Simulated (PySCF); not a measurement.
# PBE/cc-pVDZ run of C2H3ClO (acetyl chloride)

What is the vertical singlet–triplet gap of C2H3ClO (acetyl chloride) at PBE/cc-pVDZ? Input form: a Python script.

The calculation is run with PySCF 2.14.0.

## Step 1: The structure to begin with

The species is C2H3ClO (7 atoms), meant as a singlet with charge 0. As SMILES, `CC(=O)Cl`. The coordinates come from a GFN2-xTB relaxation.

Bond lengths: C1–C2 1.486 Å, C2–O3 1.183 Å, C2–Cl4 1.777 Å, C1–H5 1.087 Å, C1–H6 1.088 Å, C1–H7 1.088 Å. Angles: C1–C2–O3 128.9°, C1–C2–Cl4 111.5°, O3–C2–Cl4 119.6°, C2–C1–H5 109.6°, C2–C1–H6 109.8°, C2–C1–H7 109.6°, H5–C1–H6 110.2°, H5–C1–H7 110.0°, H6–C1–H7 107.7°.

## Step 2: A single-point energy at PBE/cc-pVDZ

File input.xyz:

```xyz
7

C      0.139990     0.665100     0.105970
C      0.019340    -0.813610     0.022090
O      0.681950    -1.643530     0.542210
Cl    -1.330550    -1.297400    -1.028170
H      0.961280     0.926750     0.768770
H     -0.790450     1.089680     0.476020
H      0.318450     1.073010    -0.886890
```

File run.py:

```python
from pyscf import gto, dft

molecule = gto.M(
    atom='input.xyz',
    verbose=4,
    basis='cc-pvdz',
    max_memory=1860,
    spin=0,
    charge=0,
)

calc0 = dft.RKS(molecule, xc='pbe')
calc0.grids.level = 4
calc0.conv_tol = 1e-10
calc0.kernel()
if not calc0.converged:
    calc0 = calc0.newton().run(calc0.mo_coeff, calc0.mo_occ)

etot = calc0.e_tot
print('Final energy', etot)
```

The run is started by

```sh
$ OMP_NUM_THREADS=1 python run.py
```

The log of the run:

```text
PySCF version 2.14.0

[INPUT] num. atoms = 7
[INPUT] num. electrons = 40
[INPUT] charge = 0
[INPUT] spin (= nelec alpha-beta = 2S) = 0
[INPUT] symmetry False subgroup None
[INPUT] Mole.unit = angstrom
[INPUT] Symbol           X                Y                Z      unit          X                Y                Z       unit  Magmom
[INPUT]  1 C      0.139990000000   0.665100000000   0.105970000000 AA    0.264542760178   1.256856845448   0.200254277420 Bohr   0.0
[INPUT]  2 C      0.019340000000  -0.813610000000   0.022090000000 AA    0.036547303249  -1.537500072207   0.041744050092 Bohr   0.0
[INPUT]  3 O      0.681950000000  -1.643530000000   0.542210000000 AA    1.288698730647  -3.105821577506   1.024628402000 Bohr   0.0
[INPUT]  4 Cl    -1.330550000000  -1.297400000000  -1.028170000000 AA   -2.514375095040  -2.451730674011  -1.942959709494 Bohr   0.0
[INPUT]  5 H      0.961280000000   0.926750000000   0.768770000000 AA    1.816555929022   1.751303685941   1.452764752782 Bohr   0.0
[INPUT]  6 H     -0.790450000000   1.089680000000   0.476020000000 AA   -1.493734015162   2.059196763416   0.899547429815 Bohr   0.0
[INPUT]  7 H      0.318450000000   1.073010000000  -0.886890000000 AA    0.601783284368   2.027695028920  -1.675979202616 Bohr   0.0

nuclear repulsion = 150.332039844467
number of shells = 29
number of NR pGTOs = 140
number of NR cGTOs = 75
basis = cc-pvdz
ecp = {}

******** <class 'pyscf.dft.rks.RKS'> ********
method = RKS
initial guess = minao
damping factor = 0
level_shift factor = 0
DIIS = <class 'pyscf.scf.diis.CDIIS'>
diis_start_cycle = 1
diis_space = 8
diis_damp = 0
SCF conv_tol = 1e-10
SCF conv_tol_grad = None
SCF max_cycles = 50
direct_scf = True
direct_scf_tol = 1e-13
XC library pyscf.dft.libxc version 7.0.0
    S. Lehtola, C. Steigemann, M. J.T. Oliveira, and M. A.L. Marques.,  SoftwareX 7, 1–5 (2018)
XC functionals = pbe
    J. P. Perdew, K. Burke, and M. Ernzerhof.,  Phys. Rev. Lett. 77, 3865 (1996)
    J. P. Perdew, K. Burke, and M. Ernzerhof.,  Phys. Rev. Lett. 78, 1396 (1997)
    J. P. Perdew, K. Burke, and M. Ernzerhof.,  Phys. Rev. Lett. 77, 3865 (1996)
    J. P. Perdew, K. Burke, and M. Ernzerhof.,  Phys. Rev. Lett. 78, 1396 (1997)
radial grids:
    Treutler-Ahlrichs [JCP 102, 346 (1995); DOI:10.1063/1.469408] (M4) radial grids

becke partition: Becke, JCP 88, 2547 (1988); DOI:10.1063/1.454033
pruning grids: <function nwchem_prune>
grids dens level: 4
symmetrized grids: False
atomic radii adjust function: <function treutler_atomic_radii_adjust>
small_rho_cutoff = 0
Set gradient conv threshold to 1e-05
Initial guess from minao.
tot grids = 161296
init E= -613.471288807488
  HOMO = -0.331753913125298  LUMO = -0.103072932413206  gap/eV = 6.22273
cycle= 1 E= -612.948286117275  delta_E= 0.523  |g|= 0.851  |ddm|= 2.55
  HOMO = -0.118619450321277  LUMO = 0.0121407616083928  gap/eV = 3.55817
cycle= 2 E= -611.582440850437  delta_E= 1.37  |g|= 2.62  |ddm|= 2.89
  HOMO = -0.224775508120549  LUMO = -0.0615826718477788  gap/eV = 4.44070
cycle= 3 E= -613.061619579436  delta_E= -1.48  |g|= 0.339  |ddm|= 2.59
  HOMO = -0.241942787007112  LUMO = -0.0566032445746294  gap/eV = 5.04335
cycle= 4 E= -613.088895368961  delta_E= -0.0273  |g|= 0.156  |ddm|= 0.519
  HOMO = -0.253507501298819  LUMO = -0.0758492988978743  gap/eV = 4.83433
cycle= 5 E= -613.094500505184  delta_E= -0.00561  |g|= 0.0543  |ddm|= 0.182
  HOMO = -0.247035482428842  LUMO = -0.0675114549602118  gap/eV = 4.88510
cycle= 6 E= -613.095231085827  delta_E= -0.000731  |g|= 0.0129  |ddm|= 0.0601
  HOMO = -0.247140522373996  LUMO = -0.0678351592420956  gap/eV = 4.87915
cycle= 7 E= -613.095277969335  delta_E= -4.69e-05  |g|= 0.0041  |ddm|= 0.0172
  HOMO = -0.247592573223881  LUMO = -0.068106507783805  gap/eV = 4.88406
cycle= 8 E= -613.095282039635  delta_E= -4.07e-06  |g|= 0.000426  |ddm|= 0.00453
  HOMO = -0.247599953142148  LUMO = -0.0681172563784234  gap/eV = 4.88397
cycle= 9 E= -613.095282082239  delta_E= -4.26e-08  |g|= 0.000115  |ddm|= 0.000442
  HOMO = -0.247602252402674  LUMO = -0.0681138063233293  gap/eV = 4.88413
cycle= 10 E= -613.095282085126  delta_E= -2.89e-09  |g|= 2.04e-05  |ddm|= 0.000106
  HOMO = -0.247602318476667  LUMO = -0.0681137307813797  gap/eV = 4.88413
cycle= 11 E= -613.095282085249  delta_E= -1.23e-10  |g|= 4.86e-06  |ddm|= 3.13e-05
  HOMO = -0.247602310810406  LUMO = -0.0681137501371167  gap/eV = 4.88413
cycle= 12 E= -613.095282085254  delta_E= -4.66e-12  |g|= 9.64e-07  |ddm|= 5.39e-06
  HOMO = -0.247602539072339  LUMO = -0.0681139877020112  gap/eV = 4.88413
Extra cycle  E= -613.095282085253  delta_E= 1.14e-12  |g|= 2.55e-06  |ddm|= 4.09e-06
converged SCF energy = -613.095282085253
Final energy -613.0952820852527
```

Wall time 10 s (1 thread of Intel Xeon Platinum 8488C (Sapphire Rapids), shared host); peak memory 0.37 GiB.

## Step 3: The triplet, same level

File run.py:

```python
from pyscf import gto, dft

molecule = gto.M(
    atom='''
C    0.139990   0.665100   0.105970
C    0.019340  -0.813610   0.022090
O    0.681950  -1.643530   0.542210
Cl  -1.330550  -1.297400  -1.028170
H    0.961280   0.926750   0.768770
H   -0.790450   1.089680   0.476020
H    0.318450   1.073010  -0.886890
''',
    verbose=3,
    basis='cc-pvdz',
    spin=2,
    max_memory=1860,
    charge=0,
)

calc0 = dft.UKS(molecule)
calc0.xc = 'pbe'
calc0.grids.level = 4
calc0.conv_tol = 1e-10
calc0.kernel()
if not calc0.converged:
    calc0 = calc0.newton().run(calc0.mo_coeff, calc0.mo_occ)

energy = calc0.e_tot
print('E = %.10f Eh' % energy)
```

The run is started by

```sh
$ OMP_NUM_THREADS=1 python run.py
```

The log of the run:

```text
WARN: HOMO -0.103072932413205 >= LUMO -0.331753913125298

WARN: HOMO 0.0681803080936376 >= LUMO -0.0315016822191923

WARN: HOMO -0.026060143841903 >= LUMO -0.214637505696053

WARN: HOMO -0.0692668196378161 >= LUMO -0.226320709710787

WARN: HOMO -0.0611512887533059 >= LUMO -0.233420505053721

WARN: HOMO -0.0832261911491772 >= LUMO -0.25147625997793

WARN: HOMO -0.0760369268047225 >= LUMO -0.247034665965091

WARN: HOMO -0.077579104903684 >= LUMO -0.24693597451237

WARN: HOMO -0.0774115940540097 >= LUMO -0.246908173026399

WARN: HOMO -0.0772970232709671 >= LUMO -0.246734379026048

WARN: HOMO -0.0773517602800413 >= LUMO -0.246785519871039

WARN: HOMO -0.0773489581653877 >= LUMO -0.246780038064968

WARN: HOMO -0.07734812125865 >= LUMO -0.246779635450393

WARN: HOMO -0.0773481411303321 >= LUMO -0.246779537660948

WARN: HOMO -0.0773481826086049 >= LUMO -0.246779644966819

converged SCF energy = -612.920923389476  <S^2> = 2.003519  2S+1 = 3.0023451
E = -612.9209233895 Eh
```

Run time: 16 s. Hardware: 1 thread of Intel Xeon Platinum 8488C (Sapphire Rapids), shared host; peak memory 0.39 GiB.

## Step 4: Outcome

Level: PBE/cc-pVDZ.

| quantity | value |
| --- | --- |
| singlet: total energy | -613.09528 Eh |
| singlet: dipole moment | 2.58 D |
| singlet: HOMO energy | -6.74 eV |
| singlet: LUMO energy | -1.85 eV |
| singlet: HOMO–LUMO gap | 4.88 eV |
| triplet: total energy | -612.92092 Eh |
| triplet: dipole moment | 1.61 D |
| triplet: HOMO energy (highest over α and β) | -2.10 eV |
| triplet: ⟨S²⟩ | 2.004 |
| vertical energy of the triplet above the singlet | 4.745 eV |

At this shape the triplet lies 4.74 eV (458 kJ/mol) above the singlet. Mulliken charges (singlet) run from -0.10 on Cl4 to +0.08 on H7; they depend strongly on the basis.
